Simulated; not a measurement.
# B₂H (doublet): from Hartree-Fock to the top rungs at distance B1–B2 = 4.182 Å, cc-pVTZ

Aim: climb from Hartree-Fock through coupled cluster and multireference methods for B₂H (doublet) at one geometry and basis, and see what each rung misses.

The runs use an electronic-structure code, Gaussian basis; cc-pVTZ, core rule «outside noble gas», up to 2 orbitals frozen.

Plan: UHF; CCSD(T) on ROHF; CCSD(T) on UHF; BCCD(T) on ROHF; CCSDT(Q) on ROHF; CCSDT(Q) on UHF; CASSCF and MRCISD+Q, 3 electrons in 3 orbitals; CASSCF and NEVPT2, 3 electrons in 3 orbitals; CASSCF and MRCISD+Q, 7 electrons in 9 orbitals; CASSCF and NEVPT2, 7 electrons in 9 orbitals.

## Step 1: What is computed

The geometry derives from a PBE0/def2-TZVP stationary point (not a proven minimum). One bond is set to the value named and the two fragments are kept rigid.

3 atoms, charge 0, spin multiplicity 2.

Atoms are counted from 1 here; the program's logs count them from 0.

Bond lengths: B1–H3 1.177 Å.

In the tables R marks a restricted open-shell determinant and U an unrestricted one; 'valence' is the active space of 7 electrons in 9 orbitals; 'pair' is the active space of 3 electrons in 3 orbitals; energies count from the table's Hartree-Fock row.

## Step 2: UHF

Input file in.yaml:

```yaml
crystal:
  periodic: [false, false, false]
  atoms:
    - {symbol: B, position_ang: [0.000000, 0.000000, 1.001519]}
    - {symbol: B, position_ang: [0.000000, 0.000000, -3.180481]}
    - {symbol: H, position_ang: [0.000000, 0.000000, 2.178963]}
basis:
  gaussian: {orbitals: cc-pVTZ}
magnetization: {spin_polarized: true, initial_magnetization: 1}
hamiltonian: {xc: hf}
output: {orbitals: {seedname: orbitals}}
```

On the command line:

```console
$ dft run in.yaml --threads 1 --pin off --events-out ev --progress --plain --max-ram 2816MiB --backend cpu
```

The program printed:

```text
Functional definition: HF
  name "HF"
  cite "Fock, Z. Phys. 61, 126 (1930) doi:10.1007/BF01340294"
  parent pbe
  exchange = exact_x
  correlation = 0
566 factors; their error is unknown
mean field evaluation 1: about -1345.3826 eV, gradient 1.1e1 eV
mean field evaluation 2: about -1338.9348 eV, gradient 2.9e1 eV
mean field evaluation 4: about -1350.4758 eV, gradient 5.9e0 eV
mean field evaluation 8: about -1351.3749 eV, gradient 2.2e-1 eV
mean field evaluation 16: about -1351.3842 eV, gradient 1.9e-5 eV
mean field evaluation 32: about -1351.5634 eV, gradient 3.2e-5 eV
mean field evaluation 64: about -1351.5604 eV, gradient 2.2e-2 eV
mean field evaluation 96: about -1351.5247 eV, gradient 1.4e-1 eV
mean field evaluation 128: about -1350.8573 eV, gradient 3.4e0 eV
mean field evaluation 160: about -1351.5442 eV, gradient 7.0e-2 eV
mean field evaluation 192: about -1350.9435 eV, gradient 1.6e0 eV
mean field evaluation 224: about -1345.6559 eV, gradient 9.8e0 eV
mean field evaluation 256: about -1351.5352 eV, gradient 8.3e-1 eV
mean field evaluation 288: about -1351.3842 eV, gradient 6.7e-4 eV
mean field evaluation 320: about -1351.5606 eV, gradient 1.1e-1 eV
mean field -1351.56343874 eV, -49.6690402512 hartree, gradient 5.3e-6 eV, S^2 1.241376; 10 other end points of the search recorded, 0 dependent functions left out
reference -1351.56343874 eV, -49.6690402512 hartree; 6, 5 occupied and 68, 69 virtual orbitals, 566 factors
Total energy: -1351.56343874 eV, -49.6690402512 hartree
```

Wall time 3.1 s (1 thread of AMD EPYC 7R13, shared host).

From the report: ⟨S²⟩ of the determinant 1.241 (pure doublet: 0.75).

## Step 3: CCSD(T) on ROHF

Changes to in.yaml since step 2:

```diff
@@ -8,4 +8,3 @@
   gaussian: {orbitals: cc-pVTZ}
-magnetization: {spin_polarized: true, initial_magnetization: 1}
-hamiltonian: {xc: hf}
-output: {orbitals: {seedname: orbitals}}
+magnetization: {spin_polarized: false, initial_magnetization: 1}
+correlation: {method: ccsd_t, electrons: outside_noble_gas}
```

The command is unchanged.

The program printed, shortened:

```text
Functional definition: HF
  name "HF"
  cite "Fock, Z. Phys. 61, 126 (1930) doi:10.1007/BF01340294"
  parent pbe
[...]
425 factors; integrals over basis functions are off by at most 1.3e-3 eV
[...]
mean field -1351.27766713 eV, -49.6585383382 hartree, gradient 3.0e-6 eV, S^2 0.750000; 9 other end points of the search recorded, 0 dependent functions left out
[...]
determinant -1351.27766713 eV, -49.6585383382 hartree, with singles and doubles -1355.96649160 eV, -49.8308494591 hartree
determinant -1351.15995971 eV, -49.6542126703 hartree, with singles and doubles -1355.87557351 eV, -49.8275082810 hartree
determinant -1347.62811688 eV, -49.5244198401 hartree, with singles and doubles -1353.59888954 eV, -49.7438416885 hartree
determinant -1351.27766713 eV, -49.6585383382 hartree, with singles and doubles -1355.81711963 eV, -49.8253601407 hartree
determinant -1351.15995971 eV, -49.6542126703 hartree, with singles and doubles -1355.72958423 eV, -49.8221432739 hartree
2 core orbitals not correlated: weight in the atoms' cores, before any rotation towards them, 1.000 or more for the frozen orbitals, at most 0.000 for the correlated occupied ones
reference -1351.27766713 eV, -49.6585383382 hartree; 4, 3 occupied and 68, 69 virtual orbitals, 425 factors
second order -3.25137617 eV of doubles, -0.06637877 eV of singles
cycle   1  -4.53945599 eV  change   -3.5e-6 eV  update   2.5e-6
perturbative correction -0.09641679 eV, -0.0035432515 hartree
Total energy: -1355.91353991 eV, -49.8289035205 hartree
```

Run time: 11 s. Hardware: 1 thread of AMD EPYC 7R13, shared host; peak memory 0.32 GiB.

From the report: correlation -4.6359 eV; T1 0.018; largest double amplitude 0.12.

## Step 4: CCSD(T) on UHF

Changes to in.yaml since step 3:

```diff
@@ -8,3 +8,3 @@
   gaussian: {orbitals: cc-pVTZ}
-magnetization: {spin_polarized: false, initial_magnetization: 1}
+magnetization: {spin_polarized: true, initial_magnetization: 1}
 correlation: {method: ccsd_t, electrons: outside_noble_gas}
```

Launched as before.

The program printed, shortened:

```text
Functional definition: HF
  name "HF"
  cite "Fock, Z. Phys. 61, 126 (1930) doi:10.1007/BF01340294"
  parent pbe
[...]
425 factors; integrals over basis functions are off by at most 1.3e-3 eV
[...]
mean field -1351.56343712 eV, -49.6690401914 hartree, gradient 1.0e-9 eV, S^2 1.241374; 39 other end points of the search recorded, 0 dependent functions left out
determinant -1351.56343712 eV, -49.6690401914 hartree, with singles and doubles -1355.88624871 eV, -49.8279005872 hartree
determinant -1351.56033269 eV, -49.6689261057 hartree, with singles and doubles -1355.88721412 eV, -49.8279360654 hartree
determinant -1351.47867425 eV, -49.6659252135 hartree, with singles and doubles -1355.78423234 eV, -49.8241515550 hartree
determinant -1351.26805008 eV, -49.6581849181 hartree, with singles and doubles -1355.88868663 eV, -49.8279901794 hartree
[...]
determinant -1351.56343712 eV, -49.6690401914 hartree, with singles and doubles -1355.81556113 eV, -49.8253028668 hartree
determinant -1351.56033269 eV, -49.6689261057 hartree, with singles and doubles -1355.81560062 eV, -49.8253043178 hartree
determinant -1351.47867425 eV, -49.6659252135 hartree, with singles and doubles -1355.72713736 eV, -49.8220533530 hartree
determinant -1351.26805008 eV, -49.6581849181 hartree, with singles and doubles -1355.73360236 eV, -49.8222909375 hartree
2 core orbitals not correlated: weight in the atoms' cores, before any rotation towards them, 1.000 or more for the frozen orbitals, at most 0.000 for the correlated occupied ones
reference -1351.56033269 eV, -49.6689261057 hartree; 4, 3 occupied and 68, 69 virtual orbitals, 425 factors
second order -2.86534164 eV of doubles, -0.00000000 eV of singles
cycle   1  -4.25526638 eV  change    1.6e-6 eV  update   5.0e-6
[...]
cycle   6  -4.25524357 eV  change    2.8e-6 eV  update   2.5e-6
perturbative correction -0.09460945 eV, -0.0034768332 hartree
Total energy: -1355.91018571 eV, -49.8287802558 hartree
```

It took 30 s on 1 thread of AMD EPYC 7R13, shared host; peak memory 0.33 GiB.

From the report: ⟨S²⟩ of the determinant 1.238 (pure doublet: 0.75); correlation -4.3499 eV; T1 0.118; largest double amplitude 0.09.

## Step 5: BCCD(T) on ROHF

Changes to in.yaml since step 4:

```diff
@@ -8,3 +8,3 @@
   gaussian: {orbitals: cc-pVTZ}
-magnetization: {spin_polarized: true, initial_magnetization: 1}
-correlation: {method: ccsd_t, electrons: outside_noble_gas}
+magnetization: {spin_polarized: false, initial_magnetization: 1}
+correlation: {method: bccd_t, electrons: outside_noble_gas}
```

The command is unchanged.

The program printed, shortened:

```text
Functional definition: HF
  name "HF"
  cite "Fock, Z. Phys. 61, 126 (1930) doi:10.1007/BF01340294"
  parent pbe
[...]
425 factors; integrals over basis functions are off by at most 1.3e-3 eV
[...]
mean field -1351.27766713 eV, -49.6585383382 hartree, gradient 3.0e-6 eV, S^2 0.750000; 9 other end points of the search recorded, 0 dependent functions left out
[...]
determinant -1351.27766713 eV, -49.6585383382 hartree, with singles and doubles -1355.96649160 eV, -49.8308494591 hartree
determinant -1351.15995971 eV, -49.6542126703 hartree, with singles and doubles -1355.87557351 eV, -49.8275082810 hartree
determinant -1347.62811688 eV, -49.5244198401 hartree, with singles and doubles -1353.59888954 eV, -49.7438416885 hartree
determinant -1351.27766713 eV, -49.6585383382 hartree, with singles and doubles -1355.81711963 eV, -49.8253601407 hartree
determinant -1351.15995971 eV, -49.6542126703 hartree, with singles and doubles -1355.72958423 eV, -49.8221432739 hartree
2 core orbitals not correlated: weight in the atoms' cores, before any rotation towards them, 1.000 or more for the frozen orbitals, at most 0.000 for the correlated occupied ones
reference -1351.27766713 eV, -49.6585383382 hartree; 4, 3 occupied and 68, 69 virtual orbitals, 425 factors
second order -3.25137617 eV of doubles, -0.06637877 eV of singles
cycle   1  -4.54227629 eV  change   -2.8e-3 eV  update   2.1e-3
[...]
cycle   8  -4.54026945 eV  change   -6.8e-6 eV  update   5.7e-6
perturbative correction -0.09526995 eV, -0.0035011061 hartree
Total energy: -1355.91320653 eV, -49.8288912690 hartree
```

It took 11 s on 1 thread of AMD EPYC 7R13, shared host; peak memory 0.34 GiB.

From the report: correlation -4.6355 eV; largest double amplitude 0.11.

## Step 6: CCSDT(Q) on ROHF

Changes to in.yaml since step 5:

```diff
@@ -9,2 +9,2 @@
 magnetization: {spin_polarized: false, initial_magnetization: 1}
-correlation: {method: bccd_t, electrons: outside_noble_gas}
+correlation: {method: ccsdt_q, electrons: outside_noble_gas}
```

On the command line:

```console
$ dft run in.yaml --threads 2 --pin off --events-out ev --progress --plain --max-ram 16896MiB --backend cuda --devices 0, --max-vram 18GiB
```

The program printed, shortened:

```text
Functional definition: HF
  name "HF"
  cite "Fock, Z. Phys. 61, 126 (1930) doi:10.1007/BF01340294"
  parent pbe
[...]
819 factors; integrals over basis functions are off by at most 2.1e-7 eV
[...]
mean field -1351.27767424 eV, -49.6585385994 hartree, gradient 1.5e-6 eV, S^2 0.750000; 9 other end points of the search recorded, 0 dependent functions left out
[...]
determinant -1351.27767424 eV, -49.6585385994 hartree, with singles and doubles -1355.96644278 eV, -49.8308476652 hartree
determinant -1351.15996320 eV, -49.6542127985 hartree, with singles and doubles -1355.87387635 eV, -49.8274459116 hartree
determinant -1347.59892370 eV, -49.5233470105 hartree, with singles and doubles -1353.30620797 eV, -49.7330858391 hartree
determinant -1351.27767424 eV, -49.6585385994 hartree, with singles and doubles -1355.81713158 eV, -49.8253605798 hartree
determinant -1351.15996320 eV, -49.6542127985 hartree, with singles and doubles -1355.72959356 eV, -49.8221436168 hartree
2 core orbitals not correlated: weight in the atoms' cores, before any rotation towards them, 1.000 or more for the frozen orbitals, at most 0.000 for the correlated occupied ones
reference -1351.27767424 eV, -49.6585385994 hartree; 4, 3 occupied and 68, 69 virtual orbitals, 819 factors
second order -3.25140315 eV of doubles, -0.06637884 eV of singles
cycle   1  -4.04273118 eV  change   -7.2e-1 eV  update   8.8e-2
[...]
cycle   7  -4.65971530 eV  change   -9.7e-8 eV  update   6.1e-7
perturbative correction -0.00214752 eV, -0.0000789200 hartree
Total energy: -1355.93953706 eV, -49.8298588981 hartree
```

It took 19 s on 1 × H100 (card shared with other runs) with 2 threads of AMD EPYC 7R13, shared host; peak host memory 0.88 GiB.

From the report: correlation -4.6619 eV; T1 0.018; largest double amplitude 0.12.

(Part 1 of 2 ends here.)
